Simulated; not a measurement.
# CHAl (singlet): correlated methods under varied settings at distance Al1–H3 = 1.591 Å

Aim: run CHAl (singlet) at one geometry under a spread of methods and options, and see what each costs and gives.

Method: the settings change from run to run; program: unnamed code, Gaussian basis.

17 further runs of the same task are left out: 2 for a mislabelled method, 11 that didn't finish, 4 set aside as unsound or not needed.

## (1) What is computed

The geometry derives from a PBE0/def2-TZVP stationary point (not a proven minimum). One bond is set to the value named and the two fragments are kept rigid.

3 atoms, charge 0, spin multiplicity 1.

Atoms are counted from 1 here; the program's logs count them from 0.

Bond lengths: Al1–C2 1.924 Å, Al1–H3 1.591 Å. Angles: C2–Al1–H3 180.0°.

## (2) CISD/def2-TZVP

The input, in.yaml:

```yaml
crystal:
  periodic: [false, false, false]
  atoms:
    - {symbol: Al, position_ang: [0.000000, 0.000000, 0.110806]}
    - {symbol: C, position_ang: [0.000000, 0.000000, -1.812723]}
    - {symbol: H, position_ang: [0.000000, 0.000000, 1.701917]}
basis:
  gaussian: {orbitals: def2-TZVP}
correlation: {active_space: {ras: {orbitals: [4, 0, 64], electrons: 8, max_holes: 2, max_particles: 2}, fixed_orbitals: true}}
scf: {lower_state_search: off}
output: {forces: true}
```

Started as:

```console
$ dft run in.yaml --threads 1 --pin off --events-out ev --progress --plain --max-ram 2393MiB
```

Standard output:

```text
Functional definition: HF
  name "HF"
  cite "Fock, Z. Phys. 61, 126 (1930) doi:10.1007/BF01340294"
  parent pbe
  exchange = exact_x
  correlation = 0
these checks for a lower state are left out or cut short: starts, cluster_reference, orbital_swaps, neighbouring_geometries, increment
476 factors; integrals over basis functions are off by at most 1.2e-3 eV
mean field evaluation 1: about -7621.6890 eV, gradient 1.5e1 eV
mean field evaluation 2: about -7621.6904 eV, gradient 1.5e1 eV
mean field evaluation 4: about -7622.6708 eV, gradient 2.4e0 eV
mean field evaluation 8: about -7622.7214 eV, gradient 1.7e-1 eV
mean field -7622.72219941 eV, -280.1298739618 hartree, gradient 3.3e-6 eV, S^2 0.000000; 0 other end points of the search recorded, 0 dependent functions left out
reference -7622.72219941 eV, -280.1298739618 hartree; 10, 10 occupied and 64, 64 virtual orbitals, 476 factors
state -7628.32978483 eV, -280.3359489248 hartree
the calculation of the forces begins
mean field evaluation 16: about -7622.7192 eV, gradient 1.7e-1 eV
Total energy: -7628.32978483 eV, -280.3359489248 hartree
Atom 0 at     0.000000     0.000000     0.110806 Å, force     0.000000     0.000000     0.082591 eV/Å
Atom 1 at     0.000000     0.000000    -1.812723 Å, force     0.000000    -0.000000     0.097066 eV/Å
Atom 2 at     0.000000     0.000000     1.701917 Å, force    -0.000000     0.000000    -0.179657 eV/Å
Dipole moment:    -0.000000    -0.000000     0.737619 e Å
Checks for a lower state left out: starts, cluster_reference, orbital_swaps, neighbouring_geometries, increment
```

It took 4.9 s on 1 thread of Arm Neoverse V2, shared host; peak memory 0.65 GiB.

From the report: 25,217 determinants.

## (3) CCSDT(Q)/B on RHF/def2-mTZVP

The input, in.yaml:

```yaml
crystal:
  periodic: [false, false, false]
  atoms:
    - {symbol: Al, position_ang: [0.000000, 0.000000, 0.110806]}
    - {symbol: C, position_ang: [0.000000, 0.000000, -1.812723]}
    - {symbol: H, position_ang: [0.000000, 0.000000, 1.701917]}
basis:
  gaussian: {orbitals: def2-mTZVP, point_charges: [{charge: 1.00, position_ang: [3.632, 0.810, 0.757]}]}
magnetization: {spin_polarized: false}
correlation: {method: ccsdt_q_b, electrons: outside_noble_gas, diis_vectors: 12}
accuracy: high
```

Launched as before.

Standard output, shortened:

```text
Functional definition: HF
  name "HF"
  cite "Fock, Z. Phys. 61, 126 (1930) doi:10.1007/BF01340294"
  parent pbe
[...]
766 factors; integrals over basis functions are off by at most 3.2e-9 eV
[...]
mean field -7622.44106877 eV, -280.1195426013 hartree, gradient 1.2e-8 eV, S^2 0.000000; 8 other end points of the search recorded, 0 dependent functions left out; unrestricted orbitals would lower it
[...]
determinant -7622.44106877 eV, -280.1195426013 hartree, with singles and doubles -7627.66670058 eV, -280.3115810280 hartree
determinant -7621.90009673 eV, -280.0996622453 hartree, with singles and doubles -7627.12827396 eV, -280.2917942149 hartree
determinant -7619.22012614 eV, -280.0011751429 hartree, with singles and doubles -7625.17417953 eV, -280.2199825691 hartree
determinant -7622.44106877 eV, -280.1195426013 hartree, with singles and doubles -7627.65404139 eV, -280.3111158116 hartree
determinant -7621.90009673 eV, -280.0996622453 hartree, with singles and doubles -7627.12040887 eV, -280.2915051779 hartree
unrestricted determinant -7623.73075583 eV, -280.1669377263 hartree, S^2 1.5449
6 core orbitals not correlated: weight in the atoms' cores, before any rotation towards them, 1.000 or more for the frozen orbitals, at most 0.000 for the correlated occupied ones
reference -7622.44106877 eV, -280.1195426013 hartree; 4, 4 occupied and 34, 34 virtual orbitals, 766 factors
second order -4.33562688 eV of doubles, -0.00000000 eV of singles
cycle   1  -4.75205957 eV  change   -4.2e-1 eV  update   1.1e-1
[...]
cycle  48  -5.55109700 eV  change  -6.7e-10 eV  update  8.9e-10
perturbative correction -0.03751003 eV, -0.0013784683 hartree
Total energy: -7628.02967581 eV, -280.3249201217 hartree
```

Run time: 20 s. Hardware: 1 thread of Arm Neoverse V2, shared host; peak memory 0.35 GiB.

From the report: correlation -5.5886 eV; T1 0.033; largest double amplitude 0.19.

## (4) CCSDT(Q) on UHF/def2-SVP

The input, in.yaml:

```yaml
crystal:
  periodic: [false, false, false]
  atoms:
    - {symbol: Al, position_ang: [0.000000, 0.000000, 0.110806]}
    - {symbol: C, position_ang: [0.000000, 0.000000, -1.812723]}
    - {symbol: H, position_ang: [0.000000, 0.000000, 1.701917]}
basis:
  gaussian: {orbitals: def2-SVP}
magnetization: {spin_polarized: true, initial_magnetization: 0}
correlation: {method: ccsdt_q, electrons: outside_noble_gas}
scf: {omitted_lower_state_checks: [cluster_reference]}
output: {forces: true}
```

The command is unchanged.

Standard output, shortened:

```text
Functional definition: HF
  name "HF"
  cite "Fock, Z. Phys. 61, 126 (1930) doi:10.1007/BF01340294"
  parent pbe
[...]
600 factors; integrals over basis functions are off by at most 1.8e-7 eV
[...]
mean field -7620.12707436 eV, -280.0345048751 hartree, gradient 1.8e-6 eV, S^2 1.005368; 29 other end points of the search recorded, 0 dependent functions left out
6 core orbitals not correlated: weight in the atoms' cores, before any rotation towards them, 1.000 or more for the frozen orbitals, at most 0.000 for the correlated occupied ones
reference -7620.12707436 eV, -280.0345048751 hartree; 4, 4 occupied and 27, 27 virtual orbitals, 600 factors
second order -3.93594472 eV of doubles, -0.00000000 eV of singles
cycle   1  -4.40040408 eV  change   -4.6e-1 eV  update   1.1e-1
[...]
cycle  35  -5.32426934 eV  change    1.0e-7 eV  update   9.0e-8
perturbative correction -0.11155962 eV, -0.0040997404 hartree
WARN: the results are in doubt because among natural orbitals full CI differs from the method by +0.858 eV
[...]
Total energy: -7625.56290332 eV, -280.2342679048 hartree
Atom 0 at     0.000000     0.000000     0.110806 Å, force     0.000000    -0.000000     0.071007 eV/Å
Atom 1 at     0.000000     0.000000    -1.812723 Å, force    -0.000000     0.000000    -0.221290 eV/Å
Atom 2 at     0.000000     0.000000     1.701917 Å, force    -0.000000     0.000000     0.150282 eV/Å
Dipole moment:    -0.000000    -0.000000     0.641300 e Å
In doubt: among natural orbitals full CI differs from the method by +0.858 eV
Checks for a lower state left out: cluster_reference
```

Run time: 71 s. Hardware: 1 thread of Arm Neoverse V2, shared host; peak memory 0.66 GiB.

From the report: ⟨S²⟩ of the determinant 1.005 (pure singlet: 0.00); correlation -5.4358 eV; T1 0.033; largest double amplitude 0.43. The determinant is far from a pure spin state, so its energy mixes those of several spin states (harmless only where they are near-degenerate, as at dissociation). The program marks this result as in doubt; its last lines say why.

## (5) The runs in one table

 † marks a result that the program doubts.

```csv
level,correlated,functions,energy (eV),time
CISD/def2-TZVP,outside noble gas,74,-7628.3298,4.9 s
CCSDT(Q)/B on RHF/def2-mTZVP (beside a point charge),outside noble gas,44,-7628.0297,20 s
CCSDT(Q) on UHF/def2-SVP †,outside noble gas,37,-7625.5629,71 s
```

## (6) Results

| quantity | value |
| --- | --- |
| runs | 3 |
| quickest | CISD/def2-TZVP, 4.9 s |
| slowest | CCSDT(Q) on UHF/def2-SVP †, 71 s |

Total energies in different bases, with other cores or another treatment of relativity can't be set against each other. CCSDT(Q) on UHF/def2-SVP † took 15 times as long as CISD/def2-TZVP; the jobs differ in more than the method.
